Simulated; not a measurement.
# CH (doublet): from Hartree-Fock to the top rungs, 6-31G

How much of the correlation energy of CH (doublet) does each wave-function method recover here?

The runs use an electronic-structure code, Gaussian basis; 6-31G, core rule «outside noble gas», up to 1 orbitals frozen.

To be run: UHF; CCSD(T) on ROHF; CCSD(T) on UHF; BCCD(T) on ROHF; CISD; CCSDT(Q) on ROHF; CCSDT(Q) on UHF; CISDTQ; CCSDTQ on ROHF; CCSDTQ on UHF; CASSCF and MRCISD+Q, 5 electrons in 5 orbitals; CASSCF and NEVPT2, 5 electrons in 5 orbitals; Full CI; Full CI in the symmetry of the determinant.

11 further runs of the same task are left out: 1 that didn't finish, 10 set aside as unsound or not needed.

### 1 What is computed

The geometry is an MP2(full)/6-31G* stationary point (not a proven minimum).

2 atoms, charge 0, spin multiplicity 2.

Atoms are counted from 1 here; the program's logs count them from 0.

Bond lengths: C1–H2 1.121 Å.

As a file:

```xyz
2
charge 0, multiplicity 2
C     0.00000    0.00000    0.00000
H     0.00000    0.00000    1.12052
```

In the tables R marks a restricted open-shell determinant and U an unrestricted one; 'valence' is the active space of 5 electrons in 5 orbitals; energies count from the table's Hartree-Fock row.

### 2 UHF

in.yaml

```yaml
crystal:
  periodic: [false, false, false]
  atoms:
    - {symbol: C, position_ang: [0.000000, 0.000000, 0.000000]}
    - {symbol: H, position_ang: [0.000000, 0.000000, 1.120520]}
basis:
  gaussian: {orbitals: 6-31G}
magnetization: {spin_polarized: true, initial_magnetization: 1}
hamiltonian: {xc: hf}
output: {orbitals: {seedname: orbitals}}
```

On the command line:

```console
> dft run in.yaml --threads 1 --pin off --events-out ev --progress --plain --max-ram 2816MiB --backend cpu
```

Standard output:

```text
Functional definition: HF
  name "HF"
  cite "Fock, Z. Phys. 61, 126 (1930) doi:10.1007/BF01340294"
  parent pbe
  exchange = exact_x
  correlation = 0
159 factors; integrals over basis functions are off by at most 3.3e-4 eV
mean field evaluation 1: about -1040.6040 eV, gradient 5.5e0 eV
mean field evaluation 2: about -1040.6035 eV, gradient 5.5e0 eV
mean field evaluation 4: about -1040.8676 eV, gradient 4.3e-1 eV
mean field evaluation 8: about -1040.8699 eV, gradient 1.6e-5 eV
mean field evaluation 16: about -1040.9513 eV, gradient 1.3e-2 eV
mean field evaluation 32: about -1040.8700 eV, gradient 8.2e-2 eV
mean field -1040.95128507 eV, -38.2542541442 hartree, gradient 8.5e-6 eV, S^2 1.071950; 2 other end points of the search recorded, 0 dependent functions left out
reference -1040.95128507 eV, -38.2542541442 hartree; 4, 3 occupied and 7, 8 virtual orbitals, 159 factors
Total energy: -1040.95128507 eV, -38.2542541442 hartree
```

Wall time 0.09 s (1 thread of AMD EPYC 7R13, shared host).

From the report: ⟨S²⟩ of the determinant 1.072 (pure doublet: 0.75).

### 3 CCSD(T) on ROHF

in.yaml

```yaml
crystal:
  periodic: [false, false, false]
  atoms:
    - {symbol: C, position_ang: [0.000000, 0.000000, 0.000000]}
    - {symbol: H, position_ang: [0.000000, 0.000000, 1.120520]}
basis:
  gaussian: {orbitals: 6-31G}
magnetization: {spin_polarized: false, initial_magnetization: 1}
correlation: {method: ccsd_t, electrons: outside_noble_gas}
```

The command is unchanged.

Standard output, shortened:

```text
Functional definition: HF
  name "HF"
  cite "Fock, Z. Phys. 61, 126 (1930) doi:10.1007/BF01340294"
  parent pbe
[...]
159 factors; integrals over basis functions are off by at most 3.3e-4 eV
[...]
mean field -1040.83978736 eV, -38.2501566789 hartree, gradient 2.8e-6 eV, S^2 0.750000; 3 other end points of the search recorded, 0 dependent functions left out
[...]
determinant -1040.83978736 eV, -38.2501566789 hartree, with singles and doubles -1042.61778198 eV, -38.3154967762 hartree
determinant -1037.44577513 eV, -38.1254290299 hartree, with singles and doubles -1039.27506051 eV, -38.1926540279 hartree
1 core orbitals not correlated: weight in the atoms' cores, before any rotation towards them, 1.000 or more for the frozen orbitals, at most 0.000 for the correlated occupied ones
reference -1040.83978736 eV, -38.2501566789 hartree; 3, 2 occupied and 7, 8 virtual orbitals, 159 factors
second order -1.22589186 eV of doubles, -0.01603811 eV of singles
cycle   1  -1.77822431 eV  change   -2.3e-4 eV  update   2.1e-4
[...]
cycle   6  -1.77846144 eV  change   -4.9e-6 eV  update   8.0e-7
perturbative correction -0.02024055 eV, -0.0007438263 hartree
Total energy: -1042.63848934 eV, -38.3162577576 hartree
```

Run time: 0.24 s. Hardware: 1 thread of AMD EPYC 7R13, shared host.

From the report: correlation -1.7987 eV; T1 0.011; largest double amplitude 0.11.

### 4 CCSD(T) on UHF

Edit in.yaml of step 3 so:

```diff
@@ -7,3 +7,3 @@
   gaussian: {orbitals: 6-31G}
-magnetization: {spin_polarized: false, initial_magnetization: 1}
+magnetization: {spin_polarized: true, initial_magnetization: 1}
 correlation: {method: ccsd_t, electrons: outside_noble_gas}
```

The command is unchanged.

Standard output, shortened:

```text
Functional definition: HF
  name "HF"
  cite "Fock, Z. Phys. 61, 126 (1930) doi:10.1007/BF01340294"
  parent pbe
[...]
159 factors; integrals over basis functions are off by at most 3.3e-4 eV
[...]
mean field -1040.95128507 eV, -38.2542541442 hartree, gradient 2.3e-6 eV, S^2 1.071950; 9 other end points of the search recorded, 0 dependent functions left out
determinant -1040.95128507 eV, -38.2542541442 hartree, with singles and doubles -1042.59183924 eV, -38.3145433979 hartree
determinant -1039.09802933 eV, -38.1861482519 hartree, with singles and doubles -1041.99095657 eV, -38.2924613672 hartree
determinant -1038.96157084 eV, -38.1811334949 hartree, with singles and doubles -1041.60127512 eV, -38.2781408379 hartree
determinant -1037.54310120 eV, -38.1290056972 hartree, with singles and doubles -1039.27681203 eV, -38.1927183949 hartree
determinant -1040.86991823 eV, -38.2512639681 hartree, with singles and doubles -1042.61791611 eV, -38.3155017053 hartree
determinant -1040.95128507 eV, -38.2542541442 hartree, with singles and doubles -1042.61478321 eV, -38.3153865731 hartree
determinant -1040.86991823 eV, -38.2512639681 hartree, with singles and doubles -1042.61838193 eV, -38.3155188238 hartree
1 core orbitals not correlated: weight in the atoms' cores, before any rotation towards them, 1.000 or more for the frozen orbitals, at most 0.000 for the correlated occupied ones
reference -1040.86991823 eV, -38.2512639681 hartree; 3, 2 occupied and 7, 8 virtual orbitals, 159 factors
second order -1.21853136 eV of doubles, -0.00000000 eV of singles
cycle   1  -1.74846608 eV  change   -2.4e-6 eV  update   6.9e-7
perturbative correction -0.02028881 eV, -0.0007455999 hartree
Total energy: -1042.63867312 eV, -38.3162645113 hartree
```

It took 0.3 s on 1 thread of AMD EPYC 7R13, shared host.

From the report: ⟨S²⟩ of the determinant 0.753 (pure doublet: 0.75); correlation -1.7688 eV; T1 0.007; largest double amplitude 0.11.

### 5 BCCD(T) on ROHF

in.yaml

```yaml
crystal:
  periodic: [false, false, false]
  atoms:
    - {symbol: C, position_ang: [0.000000, 0.000000, 0.000000]}
    - {symbol: H, position_ang: [0.000000, 0.000000, 1.120520]}
basis:
  gaussian: {orbitals: 6-31G}
magnetization: {spin_polarized: false, initial_magnetization: 1}
correlation: {method: bccd_t, electrons: outside_noble_gas}
```

Same command.

Standard output, shortened:

```text
Functional definition: HF
  name "HF"
  cite "Fock, Z. Phys. 61, 126 (1930) doi:10.1007/BF01340294"
  parent pbe
[...]
159 factors; integrals over basis functions are off by at most 3.3e-4 eV
[...]
mean field -1040.83978736 eV, -38.2501566789 hartree, gradient 2.8e-6 eV, S^2 0.750000; 3 other end points of the search recorded, 0 dependent functions left out
[...]
determinant -1040.83978736 eV, -38.2501566789 hartree, with singles and doubles -1042.61778198 eV, -38.3154967762 hartree
determinant -1037.44577513 eV, -38.1254290299 hartree, with singles and doubles -1039.27506051 eV, -38.1926540279 hartree
1 core orbitals not correlated: weight in the atoms' cores, before any rotation towards them, 1.000 or more for the frozen orbitals, at most 0.000 for the correlated occupied ones
reference -1040.83978736 eV, -38.2501566789 hartree; 3, 2 occupied and 7, 8 virtual orbitals, 159 factors
second order -1.22589186 eV of doubles, -0.01603811 eV of singles
cycle   1  -1.77853798 eV  change   -5.4e-4 eV  update   1.2e-3
[...]
cycle   7  -1.77806618 eV  change   -5.3e-6 eV  update   2.1e-6
perturbative correction -0.02049801 eV, -0.0007532881 hartree
Total energy: -1042.63835156 eV, -38.3162526940 hartree
```

Run time: 0.3 s. Hardware: 1 thread of AMD EPYC 7R13, shared host.

From the report: correlation -1.7986 eV; largest double amplitude 0.11.

### 6 CISD

Edit in.yaml of step 5 so:

```diff
@@ -8,2 +8,2 @@
 magnetization: {spin_polarized: false, initial_magnetization: 1}
-correlation: {method: bccd_t, electrons: outside_noble_gas}
+correlation: {active_space: {ras: {orbitals: [2, 1, 7], electrons: 5, max_holes: 2, max_particles: 2}, fixed_orbitals: true}}
```

The command is unchanged.

Standard output:

```text
Functional definition: HF
  name "HF"
  cite "Fock, Z. Phys. 61, 126 (1930) doi:10.1007/BF01340294"
  parent pbe
  exchange = exact_x
  correlation = 0
159 factors; integrals over basis functions are off by at most 3.3e-4 eV
mean field evaluation 1: about -1040.5478 eV, gradient 7.2e0 eV
mean field evaluation 2: about -1040.5471 eV, gradient 7.2e0 eV
mean field evaluation 4: about -1040.8385 eV, gradient 4.6e-1 eV
mean field evaluation 8: about -1040.8398 eV, gradient 1.8e-4 eV
mean field evaluation 16: about -1040.8398 eV, gradient 2.2e-5 eV
mean field -1040.83978736 eV, -38.2501566789 hartree, gradient 2.8e-6 eV, S^2 0.750000; 2 other end points of the search recorded, 0 dependent functions left out
reference -1040.83978736 eV, -38.2501566789 hartree; 4, 3 occupied and 7, 8 virtual orbitals, 159 factors
state -1042.58053529 eV, -38.3141279856 hartree
Total energy: -1042.58053529 eV, -38.3141279856 hartree
```

Wall time 0.09 s (1 thread of AMD EPYC 7R13, shared host).

From the report: 202 determinants.

### 7 CCSDT(Q) on ROHF

Edit in.yaml of step 6 so:

```diff
@@ -8,2 +8,2 @@
 magnetization: {spin_polarized: false, initial_magnetization: 1}
-correlation: {active_space: {ras: {orbitals: [2, 1, 7], electrons: 5, max_holes: 2, max_particles: 2}, fixed_orbitals: true}}
+correlation: {method: ccsdt_q, electrons: outside_noble_gas}
```

The command is unchanged.

Standard output, shortened:

```text
Functional definition: HF
  name "HF"
  cite "Fock, Z. Phys. 61, 126 (1930) doi:10.1007/BF01340294"
  parent pbe
[...]
236 factors; integrals over basis functions are off by at most 7.1e-8 eV
[...]
mean field -1040.83976538 eV, -38.2501558713 hartree, gradient 2.8e-6 eV, S^2 0.750000; 3 other end points of the search recorded, 0 dependent functions left out
[...]
determinant -1040.83976538 eV, -38.2501558713 hartree, with singles and doubles -1042.61776659 eV, -38.3154962105 hartree
determinant -1037.44577315 eV, -38.1254289574 hartree, with singles and doubles -1039.27507575 eV, -38.1926545879 hartree
1 core orbitals not correlated: weight in the atoms' cores, before any rotation towards them, 1.000 or more for the frozen orbitals, at most 0.000 for the correlated occupied ones
reference -1040.83976538 eV, -38.2501558713 hartree; 3, 2 occupied and 7, 8 virtual orbitals, 236 factors
second order -1.22591445 eV of doubles, -0.01603775 eV of singles
cycle   1  -1.56905001 eV  change   -3.3e-1 eV  update   5.0e-2
[...]
cycle  13  -1.80554897 eV  change   -5.8e-7 eV  update   2.7e-7
perturbative correction -0.00093439 eV, -0.0000343381 hartree
Total energy: -1042.64624874 eV, -38.3165429103 hartree
```

Run time: 1 s. Hardware: 1 thread of AMD EPYC 7R13, shared host.

From the report: correlation -1.8065 eV; T1 0.011; largest double amplitude 0.11.

### 8 CCSDT(Q) on UHF

Edit in.yaml of step 7 so:

```diff
@@ -7,3 +7,3 @@
   gaussian: {orbitals: 6-31G}
-magnetization: {spin_polarized: false, initial_magnetization: 1}
+magnetization: {spin_polarized: true, initial_magnetization: 1}
 correlation: {method: ccsdt_q, electrons: outside_noble_gas}
```

Same command.

Standard output, shortened:

```text
Functional definition: HF
  name "HF"
  cite "Fock, Z. Phys. 61, 126 (1930) doi:10.1007/BF01340294"
  parent pbe
[...]
236 factors; integrals over basis functions are off by at most 7.1e-8 eV
[...]
mean field -1040.95126712 eV, -38.2542534847 hartree, gradient 2.4e-6 eV, S^2 1.071959; 9 other end points of the search recorded, 0 dependent functions left out
determinant -1040.95126712 eV, -38.2542534847 hartree, with singles and doubles -1042.59182411 eV, -38.3145428421 hartree
determinant -1039.09803258 eV, -38.1861483714 hartree, with singles and doubles -1041.99097187 eV, -38.2924619294 hartree
determinant -1038.96156187 eV, -38.1811331654 hartree, with singles and doubles -1041.60126521 eV, -38.2781404738 hartree
determinant -1037.54310261 eV, -38.1290057488 hartree, with singles and doubles -1039.27681786 eV, -38.1927186092 hartree
determinant -1040.86989535 eV, -38.2512631271 hartree, with singles and doubles -1042.61790051 eV, -38.3155011318 hartree
determinant -1040.95126712 eV, -38.2542534847 hartree, with singles and doubles -1042.61476737 eV, -38.3153859912 hartree
determinant -1040.86989535 eV, -38.2512631271 hartree, with singles and doubles -1042.61836632 eV, -38.3155182502 hartree
1 core orbitals not correlated: weight in the atoms' cores, before any rotation towards them, 1.000 or more for the frozen orbitals, at most 0.000 for the correlated occupied ones
reference -1040.86989535 eV, -38.2512631271 hartree; 3, 2 occupied and 7, 8 virtual orbitals, 236 factors
second order -1.21855399 eV of doubles, -0.00000000 eV of singles
cycle   1  -1.53876227 eV  change   -3.2e-1 eV  update   5.0e-2
[...]
cycle  14  -1.77561992 eV  change   -2.1e-8 eV  update   1.0e-7
perturbative correction -0.00093326 eV, -0.0000342967 hartree
Total energy: -1042.64644853 eV, -38.3165502523 hartree
```

It took 1 s on 1 thread of AMD EPYC 7R13, shared host.

From the report: ⟨S²⟩ of the determinant 0.753 (pure doublet: 0.75); correlation -1.7766 eV; T1 0.007; largest double amplitude 0.11.

### 9 CISDTQ

in.yaml

```yaml
crystal:
  periodic: [false, false, false]
  atoms:
    - {symbol: C, position_ang: [0.000000, 0.000000, 0.000000]}
    - {symbol: H, position_ang: [0.000000, 0.000000, 1.120520]}
basis:
  gaussian: {orbitals: 6-31G}
magnetization: {spin_polarized: false, initial_magnetization: 1}
correlation: {active_space: {ras: {orbitals: [2, 1, 7], electrons: 5, max_holes: 4, max_particles: 4}, fixed_orbitals: true}}
```

Launched as before.

Standard output:

```text
Functional definition: HF
  name "HF"
  cite "Fock, Z. Phys. 61, 126 (1930) doi:10.1007/BF01340294"
  parent pbe
  exchange = exact_x
  correlation = 0
159 factors; integrals over basis functions are off by at most 3.3e-4 eV
mean field evaluation 1: about -1040.5478 eV, gradient 7.2e0 eV
mean field evaluation 2: about -1040.5471 eV, gradient 7.2e0 eV
mean field evaluation 4: about -1040.8385 eV, gradient 4.6e-1 eV
mean field evaluation 8: about -1040.8398 eV, gradient 1.8e-4 eV
mean field evaluation 16: about -1040.8398 eV, gradient 2.2e-5 eV
mean field -1040.83978736 eV, -38.2501566789 hartree, gradient 2.8e-6 eV, S^2 0.750000; 2 other end points of the search recorded, 0 dependent functions left out
reference -1040.83978736 eV, -38.2501566789 hartree; 4, 3 occupied and 7, 8 virtual orbitals, 159 factors
state -1042.64611643 eV, -38.3165380479 hartree
Total energy: -1042.64611643 eV, -38.3165380479 hartree
```

It took 0.31 s on 1 thread of AMD EPYC 7R13, shared host.

From the report: 1,175 determinants.

### 10 CCSDTQ on ROHF

Edit in.yaml of step 9 so:

```diff
@@ -8,2 +8,2 @@
 magnetization: {spin_polarized: false, initial_magnetization: 1}
-correlation: {active_space: {ras: {orbitals: [2, 1, 7], electrons: 5, max_holes: 4, max_particles: 4}, fixed_orbitals: true}}
+correlation: {method: ccsdtq, electrons: outside_noble_gas}
```

Same command.

Standard output, shortened:

```text
Functional definition: HF
  name "HF"
  cite "Fock, Z. Phys. 61, 126 (1930) doi:10.1007/BF01340294"
  parent pbe
[...]
236 factors; integrals over basis functions are off by at most 7.1e-8 eV
[...]
mean field -1040.83976538 eV, -38.2501558713 hartree, gradient 2.8e-6 eV, S^2 0.750000; 3 other end points of the search recorded, 0 dependent functions left out
[...]
determinant -1040.83976538 eV, -38.2501558713 hartree, with singles and doubles -1042.61776659 eV, -38.3154962105 hartree
determinant -1037.44577315 eV, -38.1254289574 hartree, with singles and doubles -1039.27507575 eV, -38.1926545879 hartree
1 core orbitals not correlated: weight in the atoms' cores, before any rotation towards them, 1.000 or more for the frozen orbitals, at most 0.000 for the correlated occupied ones
reference -1040.83976538 eV, -38.2501558713 hartree; 3, 2 occupied and 7, 8 virtual orbitals, 236 factors
second order -1.22591445 eV of doubles, -0.01603775 eV of singles
cycle   1  -1.56905004 eV  change   -3.3e-1 eV  update   5.0e-2
[...]
cycle  13  -1.80680855 eV  change   -2.6e-7 eV  update   4.7e-7
Total energy: -1042.64657393 eV, -38.3165548607 hartree
```

Run time: 3.3 s. Hardware: 1 thread of AMD EPYC 7R13, shared host.

From the report: correlation -1.8068 eV; T1 0.011; largest double amplitude 0.11.

### 11 CCSDTQ on UHF

Edit in.yaml of step 10 so:

```diff
@@ -7,3 +7,3 @@
   gaussian: {orbitals: 6-31G}
-magnetization: {spin_polarized: false, initial_magnetization: 1}
+magnetization: {spin_polarized: true, initial_magnetization: 1}
 correlation: {method: ccsdtq, electrons: outside_noble_gas}
```

Same command.

Standard output, shortened:

```text
Functional definition: HF
  name "HF"
  cite "Fock, Z. Phys. 61, 126 (1930) doi:10.1007/BF01340294"
  parent pbe
[...]
236 factors; integrals over basis functions are off by at most 7.1e-8 eV
[...]
mean field -1040.95126712 eV, -38.2542534847 hartree, gradient 2.4e-6 eV, S^2 1.071959; 9 other end points of the search recorded, 0 dependent functions left out
determinant -1040.95126712 eV, -38.2542534847 hartree, with singles and doubles -1042.59182411 eV, -38.3145428421 hartree
determinant -1039.09803258 eV, -38.1861483714 hartree, with singles and doubles -1041.99097187 eV, -38.2924619294 hartree
determinant -1038.96156187 eV, -38.1811331654 hartree, with singles and doubles -1041.60126521 eV, -38.2781404738 hartree
determinant -1037.54310261 eV, -38.1290057488 hartree, with singles and doubles -1039.27681786 eV, -38.1927186092 hartree
determinant -1040.86989535 eV, -38.2512631271 hartree, with singles and doubles -1042.61790051 eV, -38.3155011318 hartree
determinant -1040.95126712 eV, -38.2542534847 hartree, with singles and doubles -1042.61476737 eV, -38.3153859912 hartree
determinant -1040.86989535 eV, -38.2512631271 hartree, with singles and doubles -1042.61836632 eV, -38.3155182502 hartree
1 core orbitals not correlated: weight in the atoms' cores, before any rotation towards them, 1.000 or more for the frozen orbitals, at most 0.000 for the correlated occupied ones
reference -1040.86989535 eV, -38.2512631271 hartree; 3, 2 occupied and 7, 8 virtual orbitals, 236 factors
second order -1.21855399 eV of doubles, -0.00000000 eV of singles
cycle   1  -1.53876228 eV  change   -3.2e-1 eV  update   5.0e-2
[...]
cycle  14  -1.77687691 eV  change   -2.2e-7 eV  update   1.9e-7
Total energy: -1042.64677226 eV, -38.3165621492 hartree
```

Wall time 3.4 s (1 thread of AMD EPYC 7R13, shared host).

From the report: ⟨S²⟩ of the determinant 0.753 (pure doublet: 0.75); correlation -1.7769 eV; T1 0.007; largest double amplitude 0.11.

### 12 CASSCF and MRCISD+Q, 5 electrons in 5 orbitals

in.yaml

```yaml
crystal:
  periodic: [false, false, false]
  atoms:
    - {symbol: C, position_ang: [0.000000, 0.000000, 0.000000]}
    - {symbol: H, position_ang: [0.000000, 0.000000, 1.120520]}
basis:
  gaussian: {orbitals: 6-31G}
magnetization: {spin_polarized: false, initial_magnetization: 1}
correlation: {method: fic_mrcisd_q, electrons: outside_noble_gas, active_space: {window: {electrons: 5, orbitals: 5}, shells: [{species: C, l: s, shell: 2}, {species: C, l: p, shell: 2}, {species: H, l: s, shell: 1}]}}
```

The command is unchanged.

Standard output, shortened:

```text
Functional definition: HF
  name "HF"
  cite "Fock, Z. Phys. 61, 126 (1930) doi:10.1007/BF01340294"
  parent pbe
[...]
236 factors; integrals over basis functions are off by at most 7.1e-8 eV
[...]
mean field -1040.83976538 eV, -38.2501558713 hartree, gradient 2.8e-6 eV, S^2 0.750000; 2 other end points of the search recorded, 0 dependent functions left out
reference -1040.83976538 eV, -38.2501558713 hartree; 4, 3 occupied and 7, 8 virtual orbitals, 236 factors
state -1041.91022053 eV, -38.2894943722 hartree
contracted CI cycle   1: correlation 0.00000000 eV, 0.0000000000 hartree, residual 6.36e0 eV
contracted CI cycle   2: correlation -0.69162880 eV, -0.0254168895 hartree, residual 1.45e0 eV
contracted CI cycle   3: correlation -0.72544508 eV, -0.0266596149 hartree, residual 2.58e-1 eV
contracted CI cycle   4: correlation -0.72666603 eV, -0.0267044839 hartree, residual 6.04e-2 eV
contracted CI cycle   5: correlation -0.72672528 eV, -0.0267066614 hartree, residual 1.39e-2 eV
contracted CI cycle   6: correlation -0.72672881 eV, -0.0267067913 hartree, residual 3.22e-3 eV
contracted CI cycle   7: correlation -0.72672898 eV, -0.0267067976 hartree, residual 6.98e-4 eV
state -1041.91022053 eV, -38.2894943722 hartree; corrected -1042.64701054 eV, -38.3165709058 hartree
Total energy: -1042.64701054 eV, -38.3165709058 hartree
Checks for a lower state left out: starts, orbital_swaps
```

Run time: 0.31 s. Hardware: 1 thread of AMD EPYC 7R13, shared host.

From the report: 24 determinants; active occupations 1.98, 1.94, 1.00, 0.06, 0.03.

[end of part 1 of 2]
